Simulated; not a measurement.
Results of PBEsol (plane waves, PAW) for rock-salt TiC.

Numerical settings: plane-wave cutoff 520 eV, 26×26×26 k mesh, Fermi–Dirac smearing of width 0.056 eV, no spin polarisation, scalar-relativistic PAW data made under PBE.

Computed at the level's own relaxed cell.

Elastic tensor (GPa, Voigt notation, ions relaxed):

```
  555.9   123.4   123.4     0.0     0.0     0.0
  123.4   555.9   123.4     0.0     0.0     0.0
  123.4   123.4   555.9     0.0     0.0     0.0
    0.0     0.0     0.0   172.1     0.0     0.0
    0.0     0.0     0.0     0.0   172.1     0.0
    0.0     0.0     0.0     0.0     0.0   172.1
```

Work out the Voigt, Reuss and Hill averages of the bulk and shear moduli, Young's modulus and Poisson's ratio from the printed constants.

K_V = [C11 + C22 + C33 + 2(C12 + C13 + C23)]/9 = [1667.7 + 2 × 370.2]/9 = 267.6 GPa. G_V = [1667.7 − 370.2 + 3 × 516.3]/15 = 189.8 GPa. From the compliances S = C⁻¹, K_R = 267.6 and G_R = 187.4 GPa. Hill means: K = 267.6, G = 188.6 GPa. E = 9KG/(3K + G) = 458 GPa, ν = (3K − 2G)/(6K + 2G) = 0.21, K/G = 1.42.

Measured, for comparison: elastic constant C11 500 GPa (temperature not stated, not corrected to a static lattice, sources range from 500 to 514; as tabulated in Jochym et al. (1999), arXiv:1301.6077); elastic constant C12 113 GPa (temperature not stated, not corrected to a static lattice, sources range from 106 to 113; as tabulated in Jochym et al. (1999), arXiv:1301.6077); elastic constant C44 175 GPa (temperature not stated, not corrected to a static lattice; as tabulated in Jochym et al. (1999), arXiv:1301.6077). Computed less measured: elastic constant C11 +11 % (+8 % to +11 % over the range), elastic constant C12 +9 % (+9 % to +16 % over the range), elastic constant C44 -1.7 %.

Static lattice: no zero-point or thermal effects.
